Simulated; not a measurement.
According to plane-wave PAW r²SCAN+D4, Bi₂Te₃ in the trigonal phase (R-3m; Bi on 6c, Te on 3a, Te on 6c) relaxes to a = 4.401 Å, c = 31.598 Å. Bi has 6 nearest neighbours from 3.06 Å (octahedral); Te on 3a has 6 nearest neighbours from 3.26 Å (octahedral); Te on 6c has 3 nearest neighbours from 3.06 Å (trigonal pyramidal). Its formation energy from the elements is -0.27 eV/atom, with no fitted shifts.

The Kohn–Sham gap is 0.74 eV (direct). The valence maximum lies at Γ and the conduction minimum at Γ. HSE06 on the same cell gives 0.89 eV. Gap from r²SCAN+D4 with spin–orbit coupling: about 0.13 eV on the mesh and path. The electron mass is 0.092, 0.092, 0.50 mₑ (principal values). The hole mass is 0.15, 0.15, 0.48 mₑ (principal values).

An equation-of-state fit gives a bulk modulus of 235 kbar. The relaxed-ion elastic constants in GPa are C11 = 68.1, C12 = 18.1, C13 = 16.7, C14 = -9.1, C33 = 28.9, C44 = 17.5. The elastic constants imply a Debye temperature near 153 K. Bader charges are Bi +0.78, Te -0.68 to -0.44 e.

Measured, for comparison: a (Å) 4.386 [temperature not stated; as given in Xin Luo, Michael B. Sullivan, Su Ying Quek, Physical Review B (2012), arXiv:1308.1523] against 4.401; c (Å) 30.497 [temperature not stated; as given in Xin Luo, Michael B. Sullivan, Su Ying Quek, Physical Review B (2012), arXiv:1308.1523] against 31.598; B₀ (GPa) 37.0 [temperature not stated; sources disagree; as given in Cormac Toher, Corey Oses, Jose J. Plata et al., Physical Review Materials (2017), arXiv:1611.05714] against 23.5. The calculation is for a static lattice.

The cell was relaxed with r²SCAN+D4 under the symmetry of its start. The references are the lowest solids computed at this level, not always the standard phases. Scalar-relativistic: spin–orbit coupling is off unless named, which matters more the heavier the elements.

Potentials: the later of the program's two PAW sets.
